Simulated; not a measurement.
In plane-wave PAW r²SCAN, BAs in the zinc blende structure (F-43m) relaxes to a = 4.784 Å. B has 4 nearest neighbours from 2.07 Å (tetrahedral); As has 4 nearest neighbours from 2.07 Å (tetrahedral).

It is gapped at this level: 1.37 eV (indirect). The valence maximum lies at Γ and the conduction minimum on the Γ–X line, 79 % of the way from Γ (6 equivalent valleys). Electrons at the band edge weigh 0.21, 0.21, 1.1 mₑ (principal values).

The bulk modulus is 141 GPa. The relaxed-ion elastic constants in GPa are C11 = 290, C12 = 66.7, C44 = 157. The elastic constants imply a Debye temperature near 701 K.

Measured, for comparison: gap (eV) 1.82 [indirect, absorption edge; room temperature; sources disagree; as given in Joon Sang Kang, Man Li, Huan Wu et al., Applied Physics Letters (2019), arXiv:1911.11281] against 1.37 (no spin–orbit coupling); a (Å) 4.777 [room temperature; as given in M J Lucero, T M Henderson, G E Scuseria, Journal of Physics Condensed Matter (2012), arXiv:1111.4515] against 4.784; B₀ (GPa) 142 [temperature not stated; as given in PMC11618452 (zinc blende boron arsenide), quoting Tian et al.] against 141. The calculation is for a static lattice.

The r²SCAN relaxation kept the symmetry of its start. The volume moved by 18 % from the start of the relaxation. Spin–orbit coupling is left out wherever it is not named.

Potentials: the later of the program's two PAW sets.
